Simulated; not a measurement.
# CH3Si (doublet): PBE, r2SCAN, PBE0, B3LYP over a scan of the distance Si1–C2, cc-pVTZ

Aim: run CH3Si (doublet) with these functionals over a scan of the distance Si1–C2, and hold them against the top wave-function level at the same points.

Program: an electronic-structure code, Gaussian basis. Level of theory: cc-pVTZ, all electrons in the functionals. These are calculated values, not measurements.

To be run: PBE, r2SCAN, PBE0, B3LYP, at 1.733 Å; 1.890 Å; 2.049 Å; 2.658 Å; 3.433 Å; 5.039 Å.

1 further run of the same task is left out (for a known fault of the program). Runs told in other sessions of the task aren't counted.

## Step 1: The geometry

The geometry derives from a PBE0/def2-TZVP stationary point (not a proven minimum). One bond is set to the value named and the two fragments are kept rigid.

5 atoms, charge 0, spin multiplicity 2.

Atoms are counted from 1 here; the program's logs count them from 0.

Bond lengths: Si1–C2 1.890 Å, Si1–H3 1.488 Å, Si1–H4 1.488 Å, Si1–H5 1.492 Å. Angles: C2–Si1–H3 112.5°, C2–Si1–H4 112.5°, C2–Si1–H5 101.7°, H3–Si1–H4 109.7°, H3–Si1–H5 110.2°, H4–Si1–H5 110.2°.

No dispersion term is added. B3LYP takes the VWN-RPA correlation.

The geometry shown and the zero of energy belong to the point 1.890 Å. The yardstick, UCCSDT(Q), and other wave-function levels (R restricted, U unrestricted, valence and pair active spaces) come from earlier runs.

## Step 2: PBE, 1.733 Å

The input, in.yaml:

```yaml
crystal:
  periodic: [false, false, false]
  atoms:
    - {symbol: Si, position_ang: [-0.002105, 0.000000, 0.449081]}
    - {symbol: C, position_ang: [0.022136, -0.000001, -1.283750]}
    - {symbol: H, position_ang: [0.631066, -1.216386, 1.026195]}
    - {symbol: H, position_ang: [0.631261, 1.216284, 1.026196]}
    - {symbol: H, position_ang: [-1.467440, 0.000117, 0.731588]}
basis:
  gaussian: {orbitals: cc-pVTZ}
magnetization: {spin_polarized: true, initial_magnetization: 1}
hamiltonian: {xc: {name: PBE}}
output: {orbitals: {seedname: orbitals}}
```

Command:

```bash
$ dft run in.yaml --threads 2 --pin off --events-out ev --progress --plain --max-ram 15360MiB --backend cuda --devices 0, --max-vram 18GiB
```

The log of the run, cut to the lines that bear on the results:

```text
Functional definition: PBE
  name "PBE"
  cite "Perdew, Burke & Ernzerhof, Phys. Rev. Lett. 77, 3865 (1996) doi:10.1103/PhysRevLett.77.3865"
  parent pbe
[...]
619 factors; their error is unknown
[...]
mean field -8951.90300862 eV, -328.9763677490 hartree, gradient 5.1e-6 eV, S^2 1.288888; 9 other end points of the search recorded, 0 dependent functions left out
reference -8951.90304228 eV, -328.9763689862 hartree; 12, 11 occupied and 94, 95 virtual orbitals, 619 factors
Total energy: -8951.90304228 eV, -328.9763689862 hartree
```

It took 11 s on 1 × H100 (card shared with other runs) with 2 threads of AMD EPYC 7R13, shared host; peak host memory 0.78 GiB.

From the report: ⟨S²⟩ of the determinant 1.289 (pure doublet: 0.75). The determinant of PBE (⟨S²⟩ 1.29) is far from a pure spin state, so its energy mixes those of several spin states; that is harmless only where they are near-degenerate.

## Step 3: PBE, 1.890 Å

The input, in.yaml:

```yaml
crystal:
  periodic: [false, false, false]
  atoms:
    - {symbol: Si, position_ang: [-0.002716, 0.000000, 0.492711]}
    - {symbol: C, position_ang: [0.023717, -0.000001, -1.396758]}
    - {symbol: H, position_ang: [0.630455, -1.216386, 1.069825]}
    - {symbol: H, position_ang: [0.630650, 1.216284, 1.069826]}
    - {symbol: H, position_ang: [-1.468051, 0.000117, 0.775218]}
basis:
  gaussian: {orbitals: cc-pVTZ}
magnetization: {spin_polarized: true, initial_magnetization: 1}
hamiltonian: {xc: {name: PBE}}
output: {orbitals: {seedname: orbitals}}
```

Same command.

The log of the run, cut to the lines that bear on the results:

```text
Functional definition: PBE
  name "PBE"
  cite "Perdew, Burke & Ernzerhof, Phys. Rev. Lett. 77, 3865 (1996) doi:10.1103/PhysRevLett.77.3865"
  parent pbe
[...]
619 factors; their error is unknown
[...]
mean field -8952.17060682 eV, -328.9862018015 hartree, gradient 9.6e-6 eV, S^2 1.194870; 9 other end points of the search recorded, 0 dependent functions left out
reference -8952.17064116 eV, -328.9862030636 hartree; 12, 11 occupied and 94, 95 virtual orbitals, 619 factors
Total energy: -8952.17064116 eV, -328.9862030636 hartree
```

Run time: 4.3 s. Hardware: 1 × H100 (card shared with other runs) with 2 threads of AMD EPYC 7R13, shared host; peak host memory 0.77 GiB.

From the report: ⟨S²⟩ of the determinant 1.195 (pure doublet: 0.75).

## Step 4: PBE, 2.049 Å

The input, in.yaml:

```yaml
crystal:
  periodic: [false, false, false]
  atoms:
    - {symbol: Si, position_ang: [-0.003337, 0.000000, 0.537091]}
    - {symbol: C, position_ang: [0.025325, -0.000001, -1.511709]}
    - {symbol: H, position_ang: [0.629834, -1.216386, 1.114205]}
    - {symbol: H, position_ang: [0.630029, 1.216284, 1.114206]}
    - {symbol: H, position_ang: [-1.468672, 0.000117, 0.819598]}
basis:
  gaussian: {orbitals: cc-pVTZ}
magnetization: {spin_polarized: true, initial_magnetization: 1}
hamiltonian: {xc: {name: PBE}}
output: {orbitals: {seedname: orbitals}}
```

The command is unchanged.

The log of the run, cut to the lines that bear on the results:

```text
Functional definition: PBE
  name "PBE"
  cite "Perdew, Burke & Ernzerhof, Phys. Rev. Lett. 77, 3865 (1996) doi:10.1103/PhysRevLett.77.3865"
  parent pbe
[...]
619 factors; their error is unknown
[...]
mean field -8952.05808518 eV, -328.9820667076 hartree, gradient 7.8e-6 eV, S^2 1.118763; 11 other end points of the search recorded, 0 dependent functions left out
reference -8952.05812010 eV, -328.9820679907 hartree; 12, 11 occupied and 94, 95 virtual orbitals, 619 factors
Total energy: -8952.05812010 eV, -328.9820679907 hartree
```

Wall time 3.7 s (1 × H100 (card shared with other runs) with 2 threads of AMD EPYC 7R13, shared host); peak host memory 0.77 GiB.

From the report: ⟨S²⟩ of the determinant 1.119 (pure doublet: 0.75).

From 1.890 Å: +0.113 eV.

## Step 5: PBE, 2.658 Å

The input, in.yaml:

```yaml
crystal:
  periodic: [false, false, false]
  atoms:
    - {symbol: Si, position_ang: [-0.005709, 0.000000, 0.706706]}
    - {symbol: C, position_ang: [0.031471, -0.000002, -1.951034]}
    - {symbol: H, position_ang: [0.627462, -1.216386, 1.283820]}
    - {symbol: H, position_ang: [0.627657, 1.216284, 1.283821]}
    - {symbol: H, position_ang: [-1.471044, 0.000118, 0.989213]}
basis:
  gaussian: {orbitals: cc-pVTZ}
magnetization: {spin_polarized: true, initial_magnetization: 1}
hamiltonian: {xc: {name: PBE}}
output: {orbitals: {seedname: orbitals}}
```

Launched as before.

The log of the run, cut to the lines that bear on the results:

```text
Functional definition: PBE
  name "PBE"
  cite "Perdew, Burke & Ernzerhof, Phys. Rev. Lett. 77, 3865 (1996) doi:10.1103/PhysRevLett.77.3865"
  parent pbe
[...]
619 factors; their error is unknown
[...]
mean field -8950.73960660 eV, -328.9336135135 hartree, gradient 5.3e-6 eV, S^2 1.072416; 11 other end points of the search recorded, 0 dependent functions left out
reference -8950.73964394 eV, -328.9336148857 hartree; 12, 11 occupied and 94, 95 virtual orbitals, 619 factors
Total energy: -8950.73964394 eV, -328.9336148857 hartree
```

Wall time 6 s (1 × H100 (card shared with other runs) with 2 threads of AMD EPYC 7R13, shared host); peak host memory 0.77 GiB.

From the report: ⟨S²⟩ of the determinant 1.072 (pure doublet: 0.75).

From 1.890 Å: +1.431 eV.

## Step 6: PBE, 3.433 Å

The input, in.yaml:

```yaml
crystal:
  periodic: [false, false, false]
  atoms:
    - {symbol: Si, position_ang: [-0.008729, 0.000000, 0.922554]}
    - {symbol: C, position_ang: [0.039293, -0.000002, -2.510110]}
    - {symbol: H, position_ang: [0.624442, -1.216386, 1.499668]}
    - {symbol: H, position_ang: [0.624637, 1.216284, 1.499669]}
    - {symbol: H, position_ang: [-1.474064, 0.000118, 1.205061]}
basis:
  gaussian: {orbitals: cc-pVTZ}
magnetization: {spin_polarized: true, initial_magnetization: 1}
hamiltonian: {xc: {name: PBE}}
output: {orbitals: {seedname: orbitals}}
```

The command is unchanged.

The log of the run, cut to the lines that bear on the results:

```text
Functional definition: PBE
  name "PBE"
  cite "Perdew, Burke & Ernzerhof, Phys. Rev. Lett. 77, 3865 (1996) doi:10.1103/PhysRevLett.77.3865"
  parent pbe
[...]
619 factors; their error is unknown
[...]
mean field -8949.49297677 eV, -328.8878007121 hartree, gradient 2.3e-6 eV, S^2 1.461981; 16 other end points of the search recorded, 0 dependent functions left out
reference -8949.49301691 eV, -328.8878021871 hartree; 12, 11 occupied and 94, 95 virtual orbitals, 619 factors
Total energy: -8949.49301691 eV, -328.8878021871 hartree
```

It took 5.5 s on 1 × H100 (card shared with other runs) with 2 threads of AMD EPYC 7R13, shared host; peak host memory 0.77 GiB.

From the report: ⟨S²⟩ of the determinant 1.462 (pure doublet: 0.75). The determinant of PBE (⟨S²⟩ 1.46) is far from a pure spin state, so its energy mixes those of several spin states; that is harmless only where they are near-degenerate.

From 1.890 Å: +2.678 eV.

## Step 7: PBE, 5.039 Å

The input, in.yaml:

```yaml
crystal:
  periodic: [false, false, false]
  atoms:
    - {symbol: Si, position_ang: [-0.014987, 0.000001, 1.369848]}
    - {symbol: C, position_ang: [0.055500, -0.000003, -3.668659]}
    - {symbol: H, position_ang: [0.618184, -1.216385, 1.946962]}
    - {symbol: H, position_ang: [0.618379, 1.216285, 1.946963]}
    - {symbol: H, position_ang: [-1.480322, 0.000118, 1.652355]}
basis:
  gaussian: {orbitals: cc-pVTZ}
magnetization: {spin_polarized: true, initial_magnetization: 1}
hamiltonian: {xc: {name: PBE}}
output: {orbitals: {seedname: orbitals}}
```

Same command.

The log of the run, cut to the lines that bear on the results:

```text
Functional definition: PBE
  name "PBE"
  cite "Perdew, Burke & Ernzerhof, Phys. Rev. Lett. 77, 3865 (1996) doi:10.1103/PhysRevLett.77.3865"
  parent pbe
[...]
619 factors; their error is unknown
[...]
mean field -8949.12059840 eV, -328.8741160595 hartree, gradient 6.3e-6 eV, S^2 1.755086; 13 other end points of the search recorded, 0 dependent functions left out
reference -8949.12064315 eV, -328.8741177039 hartree; 12, 11 occupied and 94, 95 virtual orbitals, 619 factors
Total energy: -8949.12064315 eV, -328.8741177039 hartree
```

Wall time 8.5 s (1 × H100 (card shared with other runs) with 2 threads of AMD EPYC 7R13, shared host); peak host memory 0.77 GiB.

From the report: ⟨S²⟩ of the determinant 1.755 (pure doublet: 0.75). The determinant of PBE (⟨S²⟩ 1.76) is far from a pure spin state, so its energy mixes those of several spin states; that is harmless only where they are near-degenerate.

From 1.890 Å: +3.050 eV.

## Step 8: r2SCAN, 1.733 Å

The input, in.yaml:

```yaml
crystal:
  periodic: [false, false, false]
  atoms:
    - {symbol: Si, position_ang: [-0.002105, 0.000000, 0.449081]}
    - {symbol: C, position_ang: [0.022136, -0.000001, -1.283750]}
    - {symbol: H, position_ang: [0.631066, -1.216386, 1.026195]}
    - {symbol: H, position_ang: [0.631261, 1.216284, 1.026196]}
    - {symbol: H, position_ang: [-1.467440, 0.000117, 0.731588]}
basis:
  gaussian: {orbitals: cc-pVTZ}
magnetization: {spin_polarized: true, initial_magnetization: 1}
hamiltonian: {xc: {name: r2SCAN}}
output: {forces: true}
```

Same command.

The log of the run:

```text
Functional definition: r2SCAN
  name "r2SCAN"
  cite "Furness, Kaplan, Ning, Perdew & Sun, J. Phys. Chem. Lett. 11, 8208 (2020) doi:10.1021/acs.jpclett.0c02405"
  cite "Furness, Kaplan, Ning, Perdew & Sun, J. Phys. Chem. Lett. 11, 9248 (2020) doi:10.1021/acs.jpclett.0c03077"
  parent r2scan
  parameter k0 = 0.174
  parameter k1 = 0.065
  parameter a1 = 4.9479
  exchange = r2scan_x(k0 = k0, k1 = k1, a1 = a1)
  correlation = r2scan_c
619 factors; their error is unknown
mean field evaluation 1: about -8955.0123 eV, gradient 1.3e1 eV
mean field evaluation 2: about -8954.8715 eV, gradient 1.3e1 eV
mean field evaluation 4: about -8956.0835 eV, gradient 9.1e-1 eV
mean field evaluation 8: about -8956.0905 eV, gradient 1.7e-1 eV
mean field evaluation 16: about -8956.3988 eV, gradient 1.1e-4 eV
mean field evaluation 32: about -8956.3376 eV, gradient 9.9e-1 eV
mean field -8956.39879320 eV, -329.1415847851 hartree, gradient 5.5e-6 eV, S^2 1.431886; 2 other end points of the search recorded, 0 dependent functions left out
the calculation of the forces begins
reference -8956.39880455 eV, -329.1415852021 hartree; 12, 11 occupied and 94, 95 virtual orbitals, 619 factors
Total energy: -8956.39880455 eV, -329.1415852021 hartree
Atom 0 at    -0.002105     0.000000     0.449081 Å, force     0.022431    -0.000003     3.152333 eV/Å
Atom 1 at     0.022136    -0.000001    -1.283750 Å, force     0.028345    -0.000001    -3.452224 eV/Å
Atom 2 at     0.631066    -1.216386     1.026195 Å, force     0.019552    -0.058236     0.112262 eV/Å
Atom 3 at     0.631261     1.216284     1.026196 Å, force     0.019561     0.058232     0.112262 eV/Å
Atom 4 at    -1.467440     0.000117     0.731588 Å, force    -0.089889     0.000007     0.075368 eV/Å
Dipole moment:    -0.008540     0.000001     0.305741 e Å
```

It took 11 s on 1 × H100 (card shared with other runs) with 2 threads of AMD EPYC 7R13, shared host; peak host memory 0.79 GiB.

From the report: ⟨S²⟩ of the determinant 1.432 (pure doublet: 0.75). The determinant of r2SCAN (⟨S²⟩ 1.43) is far from a pure spin state, so its energy mixes those of several spin states; that is harmless only where they are near-degenerate.

## Step 9: r2SCAN, 1.890 Å

The input, in.yaml:

```yaml
crystal:
  periodic: [false, false, false]
  atoms:
    - {symbol: Si, position_ang: [-0.002716, 0.000000, 0.492711]}
    - {symbol: C, position_ang: [0.023717, -0.000001, -1.396758]}
    - {symbol: H, position_ang: [0.630455, -1.216386, 1.069825]}
    - {symbol: H, position_ang: [0.630650, 1.216284, 1.069826]}
    - {symbol: H, position_ang: [-1.468051, 0.000117, 0.775218]}
basis:
  gaussian: {orbitals: cc-pVTZ}
magnetization: {spin_polarized: true, initial_magnetization: 1}
hamiltonian: {xc: {name: r2SCAN}}
output: {forces: true}
```

The command is unchanged.

The log of the run:

```text
Functional definition: r2SCAN
  name "r2SCAN"
  cite "Furness, Kaplan, Ning, Perdew & Sun, J. Phys. Chem. Lett. 11, 8208 (2020) doi:10.1021/acs.jpclett.0c02405"
  cite "Furness, Kaplan, Ning, Perdew & Sun, J. Phys. Chem. Lett. 11, 9248 (2020) doi:10.1021/acs.jpclett.0c03077"
  parent r2scan
  parameter k0 = 0.174
  parameter k1 = 0.065
  parameter a1 = 4.9479
  exchange = r2scan_x(k0 = k0, k1 = k1, a1 = a1)
  correlation = r2scan_c
619 factors; their error is unknown
mean field evaluation 1: about -8955.6872 eV, gradient 1.1e1 eV
mean field evaluation 2: about -8956.0516 eV, gradient 7.5e0 eV
mean field evaluation 4: about -8956.4030 eV, gradient 8.0e-1 eV
mean field evaluation 8: about -8956.3796 eV, gradient 1.2e-1 eV
mean field evaluation 16: about -8956.6339 eV, gradient 2.7e-1 eV
mean field evaluation 32: about -8956.2864 eV, gradient 2.5e0 eV
mean field -8956.63455379 eV, -329.1502488268 hartree, gradient 8.2e-6 eV, S^2 1.367597; 2 other end points of the search recorded, 0 dependent functions left out
the calculation of the forces begins
reference -8956.63456525 eV, -329.1502492481 hartree; 12, 11 occupied and 94, 95 virtual orbitals, 619 factors
Total energy: -8956.63456525 eV, -329.1502492481 hartree
Atom 0 at    -0.002716     0.000000     0.492711 Å, force    -0.018443     0.000002    -0.101439 eV/Å
Atom 1 at     0.023717    -0.000001    -1.396758 Å, force     0.024737    -0.000002     0.026909 eV/Å
Atom 2 at     0.630455    -1.216386     1.069825 Å, force     0.006199    -0.021378     0.015161 eV/Å
Atom 3 at     0.630650     1.216284     1.069826 Å, force     0.006202     0.021377     0.015161 eV/Å
Atom 4 at    -1.468051     0.000117     0.775218 Å, force    -0.018695     0.000001     0.044207 eV/Å
Dipole moment:    -0.000801    -0.000000     0.312580 e Å
```

Run time: 4.1 s. Hardware: 1 × H100 (card shared with other runs) with 2 threads of AMD EPYC 7R13, shared host; peak host memory 0.79 GiB.

From the report: ⟨S²⟩ of the determinant 1.368 (pure doublet: 0.75). The determinant of r2SCAN (⟨S²⟩ 1.37) is far from a pure spin state, so its energy mixes those of several spin states; that is harmless only where they are near-degenerate.

## Step 10: r2SCAN, 2.049 Å

The input, in.yaml:

```yaml
crystal:
  periodic: [false, false, false]
  atoms:
    - {symbol: Si, position_ang: [-0.003337, 0.000000, 0.537091]}
    - {symbol: C, position_ang: [0.025325, -0.000001, -1.511709]}
    - {symbol: H, position_ang: [0.629834, -1.216386, 1.114205]}
    - {symbol: H, position_ang: [0.630029, 1.216284, 1.114206]}
    - {symbol: H, position_ang: [-1.468672, 0.000117, 0.819598]}
basis:
  gaussian: {orbitals: cc-pVTZ}
magnetization: {spin_polarized: true, initial_magnetization: 1}
hamiltonian: {xc: {name: r2SCAN}}
output: {forces: true}
```

The command is unchanged.

The log of the run:

```text
Functional definition: r2SCAN
  name "r2SCAN"
  cite "Furness, Kaplan, Ning, Perdew & Sun, J. Phys. Chem. Lett. 11, 8208 (2020) doi:10.1021/acs.jpclett.0c02405"
  cite "Furness, Kaplan, Ning, Perdew & Sun, J. Phys. Chem. Lett. 11, 9248 (2020) doi:10.1021/acs.jpclett.0c03077"
  parent r2scan
  parameter k0 = 0.174
  parameter k1 = 0.065
  parameter a1 = 4.9479
  exchange = r2scan_x(k0 = k0, k1 = k1, a1 = a1)
  correlation = r2scan_c
619 factors; their error is unknown
mean field evaluation 1: about -8955.7030 eV, gradient 9.6e0 eV
mean field evaluation 2: about -8956.1686 eV, gradient 4.9e0 eV
mean field evaluation 4: about -8956.3057 eV, gradient 9.0e-1 eV
mean field evaluation 8: about -8956.2839 eV, gradient 1.1e-1 eV
mean field evaluation 16: about -8956.4820 eV, gradient 1.0e-1 eV
mean field evaluation 32: about -8956.2009 eV, gradient 3.3e-3 eV
mean field evaluation 64: about -8956.4802 eV, gradient 5.1e-2 eV
mean field -8956.48204953 eV, -329.1446443987 hartree, gradient 8.9e-6 eV, S^2 1.314867; 6 other end points of the search recorded, 0 dependent functions left out
the calculation of the forces begins
reference -8956.48206112 eV, -329.1446448245 hartree; 12, 11 occupied and 94, 95 virtual orbitals, 619 factors
Total energy: -8956.48206112 eV, -329.1446448245 hartree
Atom 0 at    -0.003337     0.000000     0.537091 Å, force    -0.096688     0.000009    -1.572401 eV/Å
Atom 1 at     0.025325    -0.000001    -1.511709 Å, force     0.031724    -0.000003     1.665275 eV/Å
Atom 2 at     0.629834    -1.216386     1.114205 Å, force     0.003416    -0.006408    -0.054429 eV/Å
Atom 3 at     0.630029     1.216284     1.114206 Å, force     0.003417     0.006408    -0.054429 eV/Å
Atom 4 at    -1.468672     0.000117     0.819598 Å, force     0.058131    -0.000005     0.015984 eV/Å
Dipole moment:     0.030709    -0.000003     0.307685 e Å
```

Run time: 5.5 s. Hardware: 1 × H100 (card shared with other runs) with 2 threads of AMD EPYC 7R13, shared host; peak host memory 0.79 GiB.

From the report: ⟨S²⟩ of the determinant 1.315 (pure doublet: 0.75). The determinant of r2SCAN (⟨S²⟩ 1.31) is far from a pure spin state, so its energy mixes those of several spin states; that is harmless only where they are near-degenerate.

From 1.890 Å: +0.153 eV.

## Step 11: r2SCAN, 2.658 Å

The input, in.yaml:

```yaml
crystal:
  periodic: [false, false, false]
  atoms:
    - {symbol: Si, position_ang: [-0.005709, 0.000000, 0.706706]}
    - {symbol: C, position_ang: [0.031471, -0.000002, -1.951034]}
    - {symbol: H, position_ang: [0.627462, -1.216386, 1.283820]}
    - {symbol: H, position_ang: [0.627657, 1.216284, 1.283821]}
    - {symbol: H, position_ang: [-1.471044, 0.000118, 0.989213]}
basis:
  gaussian: {orbitals: cc-pVTZ}
magnetization: {spin_polarized: true, initial_magnetization: 1}
hamiltonian: {xc: {name: r2SCAN}}
output: {forces: true}
```

Same command.

The log of the run:

```text
Functional definition: r2SCAN
  name "r2SCAN"
  cite "Furness, Kaplan, Ning, Perdew & Sun, J. Phys. Chem. Lett. 11, 8208 (2020) doi:10.1021/acs.jpclett.0c02405"
  cite "Furness, Kaplan, Ning, Perdew & Sun, J. Phys. Chem. Lett. 11, 9248 (2020) doi:10.1021/acs.jpclett.0c03077"
  parent r2scan
  parameter k0 = 0.174
  parameter k1 = 0.065
  parameter a1 = 4.9479
  exchange = r2scan_x(k0 = k0, k1 = k1, a1 = a1)
  correlation = r2scan_c
619 factors; their error is unknown
mean field evaluation 1: about -8954.3725 eV, gradient 8.8e0 eV
mean field evaluation 2: about -8954.6935 eV, gradient 5.0e0 eV
mean field evaluation 4: about -8954.9331 eV, gradient 8.2e-1 eV
mean field evaluation 8: about -8954.9441 eV, gradient 1.7e-1 eV
mean field evaluation 16: about -8955.0408 eV, gradient 2.8e-3 eV
mean field evaluation 32: about -8955.0408 eV, gradient 9.3e-7 eV
mean field evaluation 64: about -8955.0358 eV, gradient 2.2e-6 eV
mean field evaluation 96: about -8955.0284 eV, gradient 8.2e-2 eV
mean field evaluation 128: about -8955.0390 eV, gradient 5.9e-2 eV
mean field -8955.04083075 eV, -329.0916805852 hartree, gradient 7.3e-9 eV, S^2 1.239988; 12 other end points of the search recorded, 0 dependent functions left out
the calculation of the forces begins
reference -8955.04084288 eV, -329.0916810310 hartree; 12, 11 occupied and 94, 95 virtual orbitals, 619 factors
Total energy: -8955.04084288 eV, -329.0916810310 hartree
Atom 0 at    -0.005709     0.000000     0.706706 Å, force    -0.196470     0.000016    -1.907744 eV/Å
Atom 1 at     0.031471    -0.000002    -1.951034 Å, force     0.036569    -0.000004     2.318218 eV/Å
Atom 2 at     0.627462    -1.216386     1.283820 Å, force     0.018656    -0.005754    -0.173615 eV/Å
Atom 3 at     0.627657     1.216284     1.283821 Å, force     0.018657     0.005751    -0.173615 eV/Å
Atom 4 at    -1.471044     0.000118     0.989213 Å, force     0.122589    -0.000010    -0.063244 eV/Å
Dipole moment:     0.013333    -0.000001     0.294266 e Å
```

Run time: 7 s. Hardware: 1 × H100 (card shared with other runs) with 2 threads of AMD EPYC 7R13, shared host; peak host memory 0.79 GiB.

From the report: ⟨S²⟩ of the determinant 1.240 (pure doublet: 0.75).

From 1.890 Å: +1.594 eV.

(Continued in part 2 of 3.)
